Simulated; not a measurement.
# AlBH2 (singlet): the correlation ladder at scale of all distances = 1.000, cc-pVDZ, part 2 of 2

Gaussian basis; cc-pVDZ, core rule «outside noble gas», up to 6 orbitals frozen. The steps go on from the part before.

## Step 8: CCSDT(Q) on UHF

The input, in.yaml:

```yaml
crystal:
  periodic: [false, false, false]
  atoms:
    - {symbol: B, position_ang: [0.000000, 0.000000, 1.484785]}
    - {symbol: Al, position_ang: [0.000000, 0.000000, -0.755666]}
    - {symbol: H, position_ang: [0.000000, 1.004980, 2.151421]}
    - {symbol: H, position_ang: [0.000000, -1.004980, 2.151421]}
basis:
  gaussian: {orbitals: cc-pVDZ}
magnetization: {spin_polarized: true, initial_magnetization: 0}
correlation: {method: ccsdt_q, electrons: outside_noble_gas}
```

The run is started by

```console
> dft run in.yaml --threads 1 --pin off --events-out ev --progress --plain --max-ram 2393MiB
```

What it wrote:

```text
Functional definition: HF
  name "HF"
  cite "Fock, Z. Phys. 61, 126 (1930) doi:10.1007/BF01340294"
  parent pbe
  exchange = exact_x
  correlation = 0
776 factors; integrals over basis functions are off by at most 2.1e-7 eV
mean field evaluation 1: about -7283.2279 eV, gradient 7.6e0 eV
mean field evaluation 2: about -7283.2426 eV, gradient 7.6e0 eV
mean field evaluation 4: about -7283.9742 eV, gradient 5.8e-1 eV
mean field evaluation 8: about -7283.9806 eV, gradient 6.0e-4 eV
mean field evaluation 16: about -7284.0017 eV, gradient 3.1e-1 eV
mean field evaluation 32: about -7284.1523 eV, gradient 4.3e-1 eV
mean field evaluation 64: about -7283.9806 eV, gradient 7.6e-6 eV
mean field evaluation 96: about -7283.3116 eV, gradient 4.0e0 eV
mean field evaluation 128: about -7283.4123 eV, gradient 5.2e-3 eV
mean field evaluation 160: about -7282.6704 eV, gradient 3.5e0 eV
mean field evaluation 192: about -7284.1635 eV, gradient 1.2e-2 eV
mean field evaluation 224: about -7284.1630 eV, gradient 7.3e-2 eV
mean field evaluation 256: about -7280.4270 eV, gradient 3.3e-2 eV
mean field evaluation 288: about -7282.4681 eV, gradient 6.7e-4 eV
mean field evaluation 320: about -7281.0464 eV, gradient 1.4e0 eV
mean field evaluation 352: about -7283.4123 eV, gradient 5.8e-4 eV
mean field evaluation 384: about -7281.9643 eV, gradient 5.3e0 eV
mean field evaluation 416: about -7283.4016 eV, gradient 3.6e-1 eV
mean field evaluation 448: about -7282.4668 eV, gradient 2.1e-1 eV
mean field evaluation 480: about -7280.3173 eV, gradient 1.6e-2 eV
mean field -7284.16351264 eV, -267.6880717061 hartree, gradient 5.0e-6 eV, S^2 0.653500; 19 other end points of the search recorded, 0 dependent functions left out
determinant -7284.16351264 eV, -267.6880717061 hartree, with singles and doubles -7288.33011400 eV, -267.8411914817 hartree
determinant -7283.41234636 eV, -267.6604668547 hartree, with singles and doubles -7287.54554144 eV, -267.8123589723 hartree
determinant -7282.46811281 eV, -267.6257669115 hartree, with singles and doubles -7286.47097432 eV, -267.7728693589 hartree
determinant -7281.34541669 eV, -267.5845085903 hartree, with singles and doubles -7285.20310422 eV, -267.7262759922 hartree
determinant -7281.28826102 eV, -267.5824081579 hartree, with singles and doubles -7285.33596124 eV, -267.7311583975 hartree
determinant -7283.98062805 eV, -267.6813508215 hartree, with singles and doubles -7288.41463436 eV, -267.8442975477 hartree
6 core orbitals not correlated: weight in the atoms' cores, before any rotation towards them, 1.000 or more for the frozen orbitals, at most 0.000 for the correlated occupied ones
reference -7284.16351264 eV, -267.6880717061 hartree; 4, 4 occupied and 32, 32 virtual orbitals, 776 factors
second order -3.09603551 eV of doubles, -0.00000000 eV of singles
cycle   1  -3.74480122 eV  change   -6.5e-1 eV  update   8.3e-2
cycle   2  -4.14914355 eV  change   -4.0e-1 eV  update   4.9e-2
cycle   3  -4.22266370 eV  change   -7.4e-2 eV  update   3.0e-2
cycle   4  -4.24958801 eV  change   -2.7e-2 eV  update   2.3e-2
cycle   5  -4.26855372 eV  change   -1.9e-2 eV  update   1.7e-2
cycle   6  -4.29289226 eV  change   -2.4e-2 eV  update   1.4e-2
cycle   7  -4.31270384 eV  change   -2.0e-2 eV  update   1.1e-2
cycle   8  -4.33923721 eV  change   -2.7e-2 eV  update   8.9e-3
cycle   9  -4.35761882 eV  change   -1.8e-2 eV  update   6.7e-3
cycle  10  -4.36964592 eV  change   -1.2e-2 eV  update   4.4e-3
cycle  11  -4.37291985 eV  change   -3.3e-3 eV  update   3.0e-3
cycle  12  -4.37216267 eV  change    7.6e-4 eV  update   1.5e-3
cycle  13  -4.37253627 eV  change   -3.7e-4 eV  update   8.8e-4
cycle  14  -4.37259462 eV  change   -5.8e-5 eV  update   5.4e-4
cycle  15  -4.37252272 eV  change    7.2e-5 eV  update   2.6e-4
cycle  16  -4.37232199 eV  change    2.0e-4 eV  update   1.4e-4
cycle  17  -4.37235188 eV  change   -3.0e-5 eV  update   6.8e-5
cycle  18  -4.37233136 eV  change    2.1e-5 eV  update   3.5e-5
cycle  19  -4.37235240 eV  change   -2.1e-5 eV  update   1.7e-5
cycle  20  -4.37233649 eV  change    1.6e-5 eV  update   1.1e-5
cycle  21  -4.37231822 eV  change    1.8e-5 eV  update   6.1e-6
cycle  22  -4.37231169 eV  change    6.5e-6 eV  update   3.1e-6
cycle  23  -4.37230999 eV  change    1.7e-6 eV  update   1.6e-6
cycle  24  -4.37230919 eV  change    8.0e-7 eV  update   1.1e-6
cycle  25  -4.37230922 eV  change   -3.1e-8 eV  update   6.1e-7
cycle  26  -4.37230921 eV  change    1.5e-8 eV  update   4.2e-7
cycle  27  -4.37230945 eV  change   -2.4e-7 eV  update   3.2e-7
cycle  28  -4.37230987 eV  change   -4.2e-7 eV  update   2.6e-7
cycle  29  -4.37231013 eV  change   -2.6e-7 eV  update   1.8e-7
cycle  30  -4.37231046 eV  change   -3.3e-7 eV  update   1.2e-7
perturbative correction -0.00652080 eV, -0.0002396348 hartree
Total energy: -7288.54234389 eV, -267.8489907867 hartree
```

Run time: 15 s. Hardware: 1 thread of Arm Neoverse V2, shared host.

From the report: ⟨S²⟩ of the determinant 0.653 (pure singlet: 0.00); correlation -4.3788 eV; T1 0.138; largest double amplitude 0.14. The determinant is far from a pure spin state, so its energy mixes those of several spin states (harmless only where they are near-degenerate, as at dissociation).

## Step 9: CASSCF and MRCISD+Q, 2 electrons in 2 orbitals

in.yaml: that of step 8 with these lines changed.

```diff
@@ -9,3 +9,2 @@
   gaussian: {orbitals: cc-pVDZ}
-magnetization: {spin_polarized: true, initial_magnetization: 0}
-correlation: {method: ccsdt_q, electrons: outside_noble_gas}
+correlation: {method: fic_mrcisd_q, electrons: outside_noble_gas, active_space: {window: {electrons: 2, orbitals: 2}}}
```

Same command.

What it wrote:

```text
Functional definition: HF
  name "HF"
  cite "Fock, Z. Phys. 61, 126 (1930) doi:10.1007/BF01340294"
  parent pbe
  exchange = exact_x
  correlation = 0
401 factors; integrals over basis functions are off by at most 9.1e-4 eV
mean field evaluation 1: about -7283.2432 eV, gradient 1.1e1 eV
mean field evaluation 2: about -7283.2434 eV, gradient 1.1e1 eV
mean field evaluation 4: about -7283.9749 eV, gradient 8.2e-1 eV
mean field evaluation 8: about -7283.9806 eV, gradient 3.4e-4 eV
mean field evaluation 16: about -7280.4288 eV, gradient 1.5e-2 eV
mean field evaluation 32: about -7280.4270 eV, gradient 2.6e-2 eV
mean field -7283.98062146 eV, -267.6813505794 hartree, gradient 1.0e-6 eV, S^2 0.000000; 4 other end points of the search recorded, 0 dependent functions left out; unrestricted orbitals would lower it
reference -7283.98062146 eV, -267.6813505794 hartree; 10, 10 occupied and 32, 32 virtual orbitals, 401 factors
state -7284.45469834 eV, -267.6987725831 hartree
contracted CI cycle   1: correlation 0.00000000 eV, 0.0000000000 hartree, residual 1.40e1 eV
contracted CI cycle   2: correlation -3.57412710 eV, -0.1313467485 hartree, residual 2.16e0 eV
contracted CI cycle   3: correlation -3.69516368 eV, -0.1357947606 hartree, residual 7.21e-1 eV
contracted CI cycle   4: correlation -3.71080488 eV, -0.1363695640 hartree, residual 3.03e-1 eV
contracted CI cycle   5: correlation -3.71347232 eV, -0.1364675905 hartree, residual 1.28e-1 eV
contracted CI cycle   6: correlation -3.71396686 eV, -0.1364857646 hartree, residual 6.05e-2 eV
contracted CI cycle   7: correlation -3.71407561 eV, -0.1364897611 hartree, residual 2.64e-2 eV
contracted CI cycle   8: correlation -3.71409280 eV, -0.1364903930 hartree, residual 9.86e-3 eV
contracted CI cycle   9: correlation -3.71409522 eV, -0.1364904818 hartree, residual 4.02e-3 eV
contracted CI cycle  10: correlation -3.71409571 eV, -0.1364904998 hartree, residual 2.05e-3 eV
contracted CI cycle  11: correlation -3.71409585 eV, -0.1364905048 hartree, residual 1.00e-3 eV
state -7284.45469834 eV, -267.6987725831 hartree; corrected -7288.52384598 eV, -267.8483110009 hartree
Total energy: -7288.52384598 eV, -267.8483110009 hartree
```

Run time: 1.2 s. Hardware: 1 thread of Arm Neoverse V2, shared host.

From the report: 2 determinants; active occupations 1.91, 0.09.

## Step 10: CASSCF and NEVPT2, 2 electrons in 2 orbitals

in.yaml: that of step 9 with these lines changed.

```diff
@@ -9,2 +9,2 @@
   gaussian: {orbitals: cc-pVDZ}
-correlation: {method: fic_mrcisd_q, electrons: outside_noble_gas, active_space: {window: {electrons: 2, orbitals: 2}}}
+correlation: {method: sc_nevpt2, electrons: outside_noble_gas, active_space: {window: {electrons: 2, orbitals: 2}}}
```

The command is unchanged.

What it wrote:

```text
Functional definition: HF
  name "HF"
  cite "Fock, Z. Phys. 61, 126 (1930) doi:10.1007/BF01340294"
  parent pbe
  exchange = exact_x
  correlation = 0
401 factors; integrals over basis functions are off by at most 9.1e-4 eV
mean field evaluation 1: about -7283.2432 eV, gradient 1.1e1 eV
mean field evaluation 2: about -7283.2434 eV, gradient 1.1e1 eV
mean field evaluation 4: about -7283.9749 eV, gradient 8.2e-1 eV
mean field evaluation 8: about -7283.9806 eV, gradient 3.4e-4 eV
mean field evaluation 16: about -7280.4288 eV, gradient 1.5e-2 eV
mean field evaluation 32: about -7280.4270 eV, gradient 2.6e-2 eV
mean field -7283.98062146 eV, -267.6813505794 hartree, gradient 1.0e-6 eV, S^2 0.000000; 4 other end points of the search recorded, 0 dependent functions left out; unrestricted orbitals would lower it
reference -7283.98062146 eV, -267.6813505794 hartree; 10, 10 occupied and 32, 32 virtual orbitals, 401 factors
state -7284.45469834 eV, -267.6987725831 hartree
state -7284.45469834 eV, -267.6987725831 hartree; corrected -7287.42646017 eV, -267.8079828164 hartree
Total energy: -7287.42646017 eV, -267.8079828164 hartree
```

It took 0.99 s on 1 thread of Arm Neoverse V2, shared host.

From the report: 2 determinants; active occupations 1.91, 0.09.

## Step 11: CASSCF and MRCISD+Q, 8 electrons in 10 orbitals

in.yaml: that of step 10 with these lines changed.

```diff
@@ -9,2 +9,2 @@
   gaussian: {orbitals: cc-pVDZ}
-correlation: {method: sc_nevpt2, electrons: outside_noble_gas, active_space: {window: {electrons: 2, orbitals: 2}}}
+correlation: {method: fic_mrcisd_q, electrons: outside_noble_gas, active_space: {window: {electrons: 8, orbitals: 10}, shells: [{species: Al, l: s, shell: 3}, {species: Al, l: p, shell: 3}, {species: B, l: s, shell: 2}, {species: B, l: p, shell: 2}, {species: H, l: s, shell: 1}]}}
```

Same command.

What it wrote:

```text
Functional definition: HF
  name "HF"
  cite "Fock, Z. Phys. 61, 126 (1930) doi:10.1007/BF01340294"
  parent pbe
  exchange = exact_x
  correlation = 0
776 factors; integrals over basis functions are off by at most 2.1e-7 eV
mean field evaluation 1: about -7283.2431 eV, gradient 1.1e1 eV
mean field evaluation 2: about -7283.2433 eV, gradient 1.1e1 eV
mean field evaluation 4: about -7283.9749 eV, gradient 8.2e-1 eV
mean field evaluation 8: about -7283.9806 eV, gradient 3.8e-4 eV
mean field evaluation 16: about -7280.4289 eV, gradient 1.5e-2 eV
mean field evaluation 32: about -7280.4270 eV, gradient 2.8e-2 eV
mean field -7283.98062805 eV, -267.6813508215 hartree, gradient 1.4e-6 eV, S^2 0.000000; 4 other end points of the search recorded, 0 dependent functions left out; unrestricted orbitals would lower it
reference -7283.98062805 eV, -267.6813508215 hartree; 10, 10 occupied and 32, 32 virtual orbitals, 776 factors
state -7286.32755778 eV, -267.7675988983 hartree
contracted CI cycle   1: correlation 0.00000000 eV, 0.0000000000 hartree, residual 1.08e1 eV
contracted CI cycle   2: correlation -1.97801438 eV, -0.0726906876 hartree, residual 2.50e0 eV
contracted CI cycle   3: correlation -2.08790645 eV, -0.0767291467 hartree, residual 6.08e-1 eV
contracted CI cycle   4: correlation -2.09393319 eV, -0.0769506255 hartree, residual 1.55e-1 eV
contracted CI cycle   5: correlation -2.09432365 eV, -0.0769649744 hartree, residual 3.90e-2 eV
contracted CI cycle   6: correlation -2.09434887 eV, -0.0769659015 hartree, residual 1.03e-2 eV
contracted CI cycle   7: correlation -2.09435067 eV, -0.0769659674 hartree, residual 2.89e-3 eV
contracted CI cycle   8: correlation -2.09435081 eV, -0.0769659728 hartree, residual 9.06e-4 eV
state -7286.32755778 eV, -267.7675988983 hartree; corrected -7288.52087529 eV, -267.8482018302 hartree
Total energy: -7288.52087529 eV, -267.8482018302 hartree
Checks for a lower state left out: starts, orbital_swaps
```

Wall time 8 s (1 thread of Arm Neoverse V2, shared host); peak memory 0.53 GiB.

From the report: 11,148 determinants; active occupations 1.98, 1.98, 1.95, 1.86, 0.07, 0.07, 0.03, 0.02, 0.02, 0.02.

## Step 12: CASSCF and MRCISD+Q(relaxed), 8 electrons in 10 orbitals

The input, in.yaml:

```yaml
crystal:
  periodic: [false, false, false]
  atoms:
    - {symbol: B, position_ang: [0.000000, 0.000000, 1.484785]}
    - {symbol: Al, position_ang: [0.000000, 0.000000, -0.755666]}
    - {symbol: H, position_ang: [0.000000, 1.004980, 2.151421]}
    - {symbol: H, position_ang: [0.000000, -1.004980, 2.151421]}
basis:
  gaussian: {orbitals: cc-pVDZ}
correlation: {method: fic_mrcisd_q_relaxed, electrons: outside_noble_gas, active_space: {window: {electrons: 8, orbitals: 10}, shells: [{species: Al, l: s, shell: 3}, {species: Al, l: p, shell: 3}, {species: B, l: s, shell: 2}, {species: B, l: p, shell: 2}, {species: H, l: s, shell: 1}]}}
```

Same command.

What it wrote:

```text
Functional definition: HF
  name "HF"
  cite "Fock, Z. Phys. 61, 126 (1930) doi:10.1007/BF01340294"
  parent pbe
  exchange = exact_x
  correlation = 0
776 factors; integrals over basis functions are off by at most 2.1e-7 eV
mean field evaluation 1: about -7283.2431 eV, gradient 1.1e1 eV
mean field evaluation 2: about -7283.2433 eV, gradient 1.1e1 eV
mean field evaluation 4: about -7283.9749 eV, gradient 8.2e-1 eV
mean field evaluation 8: about -7283.9806 eV, gradient 3.8e-4 eV
mean field evaluation 16: about -7280.4289 eV, gradient 1.5e-2 eV
mean field evaluation 32: about -7280.4270 eV, gradient 2.8e-2 eV
mean field -7283.98062805 eV, -267.6813508215 hartree, gradient 1.4e-6 eV, S^2 0.000000; 4 other end points of the search recorded, 0 dependent functions left out; unrestricted orbitals would lower it
reference -7283.98062805 eV, -267.6813508215 hartree; 10, 10 occupied and 32, 32 virtual orbitals, 776 factors
state -7286.32755778 eV, -267.7675988983 hartree
contracted CI cycle   1: correlation -0.00000000 eV, -0.0000000000 hartree, residual 1.08e1 eV
contracted CI cycle   2: correlation -1.97801438 eV, -0.0726906876 hartree, residual 2.69e0 eV
contracted CI cycle   3: correlation -2.10849673 eV, -0.0774858256 hartree, residual 9.20e-1 eV
contracted CI cycle   4: correlation -2.12373547 eV, -0.0780458390 hartree, residual 4.17e-1 eV
contracted CI cycle   5: correlation -2.12718488 eV, -0.0781726025 hartree, residual 1.85e-1 eV
contracted CI cycle   6: correlation -2.12789743 eV, -0.0781987882 hartree, residual 8.05e-2 eV
contracted CI cycle   7: correlation -2.12802528 eV, -0.0782034864 hartree, residual 3.48e-2 eV
contracted CI cycle   8: correlation -2.12804840 eV, -0.0782043361 hartree, residual 1.49e-2 eV
contracted CI cycle   9: correlation -2.12805287 eV, -0.0782045005 hartree, residual 7.43e-3 eV
contracted CI cycle  10: correlation -2.12805408 eV, -0.0782045451 hartree, residual 4.36e-3 eV
contracted CI cycle  11: correlation -2.12805455 eV, -0.0782045621 hartree, residual 2.98e-3 eV
contracted CI cycle  12: correlation -2.12805476 eV, -0.0782045701 hartree, residual 1.88e-3 eV
contracted CI cycle  13: correlation -2.12805484 eV, -0.0782045729 hartree, residual 9.51e-4 eV
state -7286.32755778 eV, -267.7675988983 hartree; corrected -7288.56109043 eV, -267.8496797092 hartree
Total energy: -7288.56109043 eV, -267.8496797092 hartree
Checks for a lower state left out: starts, orbital_swaps
```

It took 10 s on 1 thread of Arm Neoverse V2, shared host; peak memory 0.54 GiB.

From the report: 11,148 determinants; active occupations 1.98, 1.98, 1.95, 1.86, 0.07, 0.07, 0.03, 0.02, 0.02, 0.02.

## Step 13: CASSCF and NEVPT2, 8 electrons in 10 orbitals

The input, in.yaml:

```yaml
crystal:
  periodic: [false, false, false]
  atoms:
    - {symbol: B, position_ang: [0.000000, 0.000000, 1.484785]}
    - {symbol: Al, position_ang: [0.000000, 0.000000, -0.755666]}
    - {symbol: H, position_ang: [0.000000, 1.004980, 2.151421]}
    - {symbol: H, position_ang: [0.000000, -1.004980, 2.151421]}
basis:
  gaussian: {orbitals: cc-pVDZ}
correlation: {method: sc_nevpt2, electrons: outside_noble_gas, active_space: {window: {electrons: 8, orbitals: 10}, shells: [{species: Al, l: s, shell: 3}, {species: Al, l: p, shell: 3}, {species: B, l: s, shell: 2}, {species: B, l: p, shell: 2}, {species: H, l: s, shell: 1}]}}
```

Launched as before.

What it wrote:

```text
Functional definition: HF
  name "HF"
  cite "Fock, Z. Phys. 61, 126 (1930) doi:10.1007/BF01340294"
  parent pbe
  exchange = exact_x
  correlation = 0
776 factors; integrals over basis functions are off by at most 2.1e-7 eV
mean field evaluation 1: about -7283.2431 eV, gradient 1.1e1 eV
mean field evaluation 2: about -7283.2433 eV, gradient 1.1e1 eV
mean field evaluation 4: about -7283.9749 eV, gradient 8.2e-1 eV
mean field evaluation 8: about -7283.9806 eV, gradient 3.8e-4 eV
mean field evaluation 16: about -7280.4289 eV, gradient 1.5e-2 eV
mean field evaluation 32: about -7280.4270 eV, gradient 2.8e-2 eV
mean field -7283.98062805 eV, -267.6813508215 hartree, gradient 1.4e-6 eV, S^2 0.000000; 4 other end points of the search recorded, 0 dependent functions left out; unrestricted orbitals would lower it
reference -7283.98062805 eV, -267.6813508215 hartree; 10, 10 occupied and 32, 32 virtual orbitals, 776 factors
state -7286.32755778 eV, -267.7675988983 hartree
state -7286.32755778 eV, -267.7675988983 hartree; corrected -7287.80032231 eV, -267.8217219966 hartree
Total energy: -7287.80032231 eV, -267.8217219966 hartree
Checks for a lower state left out: starts, orbital_swaps
```

It took 5 s on 1 thread of Arm Neoverse V2, shared host.

From the report: 11,148 determinants; active occupations 1.98, 1.98, 1.95, 1.86, 0.07, 0.07, 0.03, 0.02, 0.02, 0.02.

## Step 14: Natural occupations

Natural occupations of the CASSCF valence state about the gap (report; correlated orbitals 1 to 10): 1.983, 1.979, 1.950, 1.863, 0.071, 0.066, 0.030, 0.021, 0.019, 0.018. The count of effectively unpaired electrons, Σ n²(2 − n)², is 0.12; a single determinant of this spin has 0.

## Step 15: Misses and costs

The yardstick is RCCSDT(Q), where the cluster series has nearly closed. Rows without a time come out of other runs: HF, MP2 and CCSD of CCSD(T), CCSDT of CCSDT(Q), CASSCF and MRCISD of the multireference runs.

Differences are taken before rounding.

```tsv
method	energy from the lowest RHF (meV)	from RCCSDT(Q) (meV)	time
RHF	0.0	+4562.8	
UHF	-182.9	+4379.9	
RMP2	-3404.6	+1158.2	
UMP2	-3278.9	+1283.9	
CISD	-4098.5	+464.2	0.9 s
RCCSD	-4434.3	+128.5	
UCCSD	-4417.2	+145.6	
RCCSD(T)	-4533.5	+29.3	0.6 s
UCCSD(T)	-4520.3	+42.4	3.3 s
BCCD(T)	-4533.7	+29.1	0.66 s
RCCSDT	-4557.5	+5.3	
UCCSDT	-4555.2	+7.6	
RCCSDT(Q)	-4562.8	0	2.6 s
UCCSDT(Q)	-4561.7	+1.0	15 s
CASSCF pair	-474.1	+4088.7	
NEVPT2 pair	-3445.8	+1116.9	0.99 s
MRCISD pair	-4188.2	+374.6	
MRCISD+Q pair	-4543.2	+19.5	1.2 s
CASSCF valence	-2346.9	+2215.8	
NEVPT2 valence	-3819.7	+743.1	5 s
MRCISD valence	-4441.3	+121.5	
MRCISD+Q valence	-4540.3	+22.5	8 s
MRCISD+Q(relaxed) valence	-4580.5	-17.7	10 s
```

Among the levels timed on like hardware and quicker than the yardstick, those that no quicker one beats, quickest first: RCCSD(T) (0.6 s, +29.3 meV); BCCD(T) (0.66 s, +29.1 meV); MRCISD+Q pair (1.2 s, +19.5 meV).

## Step 16: Summary of results

What follows sums up all 2 parts.

| quantity | value |
| --- | --- |
| RCCSDT(Q) below the RHF energy | -4.5628 eV |
| RMP2 from RCCSDT(Q) | +1158.2 meV |
| UMP2 from RCCSDT(Q) | +1283.9 meV |
| RCCSD from RCCSDT(Q) | +128.5 meV |
| RCCSD(T) from RCCSDT(Q) | +29.3 meV |
| UCCSD(T) from RCCSDT(Q) | +42.4 meV |
| UCCSDT(Q) from RCCSDT(Q) | +1.0 meV |
| NEVPT2 pair from RCCSDT(Q) | +1116.9 meV |
| MRCISD+Q pair from RCCSDT(Q) | +19.5 meV |
| NEVPT2 valence from RCCSDT(Q) | +743.1 meV |
| levels within 1 kcal/mol (43 meV) | RCCSD(T), UCCSD(T), BCCD(T), RCCSDT, UCCSDT, UCCSDT(Q), MRCISD+Q pair, MRCISD+Q valence, MRCISD+Q(relaxed) valence |
| T1 diagnostic | 0.012 |
| effectively unpaired electrons | 0.12 |

What this shows: RCCSD(T) lands +29.3 meV from the yardstick (0.6 % of the correlation energy). One determinant dominates. Of the multireference levels listed MRCISD+Q(relaxed) valence comes nearest in total energy (-17.7 meV), which doesn't show that its space is the better one. These misses are within one basis, not against nature.

For cost: MRCISD+Q pair gets within 19.5 meV in 1.2 s, where RCCSDT(Q) took 2.6 s; the quickest level in the cost chart, RCCSD(T), takes 0.6 s and misses by 29.3 meV.
